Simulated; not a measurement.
According to the unnamed program at the r²SCAN+D4 level (PAW), WSe2 in the hexagonal phase (P6_3/mmc; W on 2c, Se on 4f) relaxes to a = 3.303 Å, c = 13.226 Å. W has 6 nearest neighbours from 2.53 Å (trigonal prismatic); Se has 3 nearest neighbours from 2.53 Å (trigonal pyramidal). Its formation energy from the elements is -0.62 eV/atom, with no fitted shifts.

It is gapped at this level: 1.17 eV (indirect). The valence maximum lies at Γ and the conduction minimum on the K–Γ line, 46 % of the way from K (6 equivalent valleys). HSE06 on the same cell gives 1.53 eV. Gap from r²SCAN+D4 with spin–orbit coupling: 1.09 eV. Electrons at the band edge weigh 0.47, 0.47, 0.58 mₑ (principal values). The hole mass is 0.80, 0.80, 0.95 mₑ (principal values).

An equation-of-state fit gives a bulk modulus of 34.7 GPa. The relaxed-ion elastic constants in GPa are C11 = 200, C12 = 41.6, C13 = 9.3, C33 = 43.2, C44 = 14.3. The elastic constants imply a Debye temperature near 238 K. Perturbation theory gives ε∞ = 14.4 (xx = yy), 6.14 (zz). Letting the ions move raises it to ε0 = 14.5 (xx = yy), 6.17 (zz). Born charges are W -0.91, Se +0.45 e. The phonon dispersion is stable (no imaginary branch). Without the LO–TO term the highest mode at Γ lies at 310 cm⁻¹. Bader charges are W +1.18, Se -0.59 e.

Measured, for comparison: gap (eV) 1.20 [bulk 2H; room temperature; as given in Carlos M. O. Bastos, Rafael Besse, Juarez L. F. Da Silva et al., Physical Review Materials (2019), arXiv:1903.08112] against 1.17 (1.09 with spin–orbit coupling); HSE06 1.53; a (Å) 3.282 [room temperature; 300 K; as given in arXiv:1605.07067] against 3.303; c (Å) 12.960 [room temperature; 300 K; as given in arXiv:1605.07067] against 13.226. The calculation is for a static lattice.

The r²SCAN+D4 relaxation kept the symmetry of its start. The run is not spin-polarised. The references are the lowest solids computed at this level, not always the standard phases. Spin–orbit coupling is left out wherever it is not named.

Potentials: the later of the program's two PAW sets.
